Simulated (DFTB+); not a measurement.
DFTB+ input (SCC-DFTB): The folder sk holds the Slater-Koster set scc that CP2K ships.

```
Geometry = xyzFormat {
12

N     -0.00157683    -0.00024839     1.30348651
C      0.00170413     0.00026845    -1.40872082
C      0.00242832     1.18429545     0.66375975
C     -0.00403366    -1.18454834     0.66330053
C     -0.00242719    -1.20598434    -0.71362886
C      0.00415317     1.20625623    -0.71316122
H      0.00301286     0.00047461    -2.49058434
H      0.00410240     2.07112659     1.28013971
H     -0.00719860    -2.07161432     1.27933659
H     -0.00438966    -2.15440561    -1.23046542
H      0.00736564     2.15487440    -1.22963003
H     -0.00280348    -0.00044162     2.31750162
}
Driver = GeometryOptimization {
  Optimizer = Rational {}
  MaxSteps = 500
  OutputPrefix = "geo_end"
  Convergence { GradElem = 1e-5 }
}
Hamiltonian = DFTB {
  SCC = Yes
  SCCTolerance = 1e-8
  MaxSCCIterations = 300
  Charge = 1
  SlaterKosterFiles = Type2FileNames {
    Prefix = "sk/"
    Separator = ""
    Suffix = ".spl"
    LowerCaseTypeName = Yes
  }
  MaxAngularMomentum {
    C = "p"
    H = "s"
    N = "p"
  }
  Filling = Fermi { Temperature [K] = 0 }
}
ParserOptions { ParserVersion = 14 }
```

Output:

```
|===============================================================================
|
|  DFTB+ development version
|
|  Copyright (C) 2006 - 2025  DFTB+ developers group
|
|===============================================================================
|
|  When publishing results obtained with DFTB+, please cite the following
|  reference:
|
|    Recent Developments in DFTB+, a Software Package for Efficient Atomistic
|    Quantum Mechanical Simulations, J. Phys. Chem. A 129, 5373−5390 (2025).
|    [https://doi.org/10.1021/acs.jpca.5c01146]
|
|  You should also cite additional publications crediting the parametrization
|  data you use. Please consult the documentation of the SK-files for the
|  references.
|
|===============================================================================

Reading input file 'dftb_in.hsd'
Parser version: 14

--------------------------------------------------------------------------------
Reading SK-files:
./sk/nn.spl
./sk/nc.spl
./sk/nh.spl
./sk/cc.spl
./sk/ch.spl
./sk/hh.spl
Done.

Processed input in HSD format written to 'dftb_pin.hsd'

Starting initialization...
--------------------------------------------------------------------------------
WARNING!
-> Dipole printed for a charged system : origin dependent quantity
Mode:                        Geometry optimisation relaxation
Self consistent charges:     Yes
SCC-tolerance:                 0.100000E-07
Max. scc iterations:                    300
Shell resolved Hubbard:      No
Spin polarisation:           No
Nr. of up electrons:            15.000000
Nr. of down electrons:          15.000000
Periodic boundaries:         No
Electronic solver:           Relatively robust
Mixer:                       Broyden mixer
Mixing parameter:                  0.200000
Nr. of chrg. vec. in memory:            300
Max. SCC-cycles:                        300
Max. nr. of geometry steps:             500
Electronic temperature:              0.100000E-07 H      0.272114E-06 eV
Initial charges:             Set automatically (system chrg:   0.100E+01)
Included shells:             N:  s, p
                             C:  s, p
                             H:  s
[...]
   11       0.13719519
   12       0.23229930

Nr. of electrons (up):     30.00000000
Atom populations (up)
 Atom       Population
    1       4.93131990
    2       3.97537304
    3       3.95514700
    4       3.95514700
    5       4.04568326
    6       4.04568327
    7       0.86838241
    8       0.86497690
    9       0.86497690
   10       0.86280481
   11       0.86280481
   12       0.76770070

l-shell populations (up)
 Atom Sh.   l       Population
    1   1   0       1.35585753
    1   2   1       3.57546237
    2   1   0       1.22758041
    2   2   1       2.74779262
    3   1   0       1.19872462
    3   2   1       2.75642239
    4   1   0       1.19872462
    4   2   1       2.75642238
    5   1   0       1.21985813
    5   2   1       2.82582513
    6   1   0       1.21985813
    6   2   1       2.82582514
    7   1   0       0.86838241
    8   1   0       0.86497690
    9   1   0       0.86497690
   10   1   0       0.86280481
   11   1   0       0.86280481
   12   1   0       0.76770070

Orbital populations (up)
 Atom Sh.   l   m       Population  Label
    1   1   0   0       1.35585753  s
    1   2   1  -1       1.07788378  p_y
    1   2   1   0       1.11614013  p_z
    1   2   1   1       1.38143847  p_x
    2   1   0   0       1.22758041  s
    2   2   1  -1       0.91340391  p_y
    2   2   1   0       0.97353900  p_z
    2   2   1   1       0.86084971  p_x
    3   1   0   0       1.19872462  s
    3   2   1  -1       0.89195160  p_y
    3   2   1   0       0.93332819  p_z
    3   2   1   1       0.93114259  p_x
    4   1   0   0       1.19872462  s
    4   2   1  -1       0.89199899  p_y
    4   2   1   0       0.93327998  p_z
    4   2   1   1       0.93114342  p_x
    5   1   0   0       1.21985813  s
    5   2   1  -1       0.96578564  p_y
    5   2   1   0       0.91232799  p_z
    5   2   1   1       0.94771149  p_x
    6   1   0   0       1.21985813  s
    6   2   1  -1       0.96580424  p_y
    6   2   1   0       0.91230908  p_z
    6   2   1   1       0.94771182  p_x
    7   1   0   0       0.86838241  s
    8   1   0   0       0.86497690  s
    9   1   0   0       0.86497690  s
   10   1   0   0       0.86280481  s
   11   1   0   0       0.86280481  s
   12   1   0   0       0.76770070  s

Fermi level:                        -0.3993754970 H          -10.8676 eV
Band energy:                       -20.1820552500 H         -549.1817 eV
TS:                                  0.0000000000 H            0.0000 eV
Band free energy (E-TS):           -20.1820552500 H         -549.1817 eV
Extrapolated E(0K):                -20.1820552500 H         -549.1817 eV
Input / Output electrons (q):     30.0000000000     30.0000000000

Energy H0:                         -13.5936855802 H         -369.9030 eV
Energy SCC:                          0.1096224047 H            2.9830 eV
Total Electronic energy:           -13.4840631755 H         -366.9200 eV
Repulsive energy:                    0.5267220506 H           14.3328 eV
Total energy:                      -12.9573411249 H         -352.5872 eV
Extrapolated to 0:                 -12.9573411249 H         -352.5872 eV
Total Mermin free energy:          -12.9573411249 H         -352.5872 eV
Force related energy:              -12.9573411249 H         -352.5872 eV

Non-constrained calculation

SCC converged

Full geometry written in geo_end.{xyz|gen}

Warning: dipole moment is not defined absolutely!
Dipole moment:   -0.00092059   -0.00014503    0.76114829 au
Dipole moment:   -0.00233992   -0.00036863    1.93464615 Debye

Geometry converged
```

The dipole moment of an ion depends on the origin.
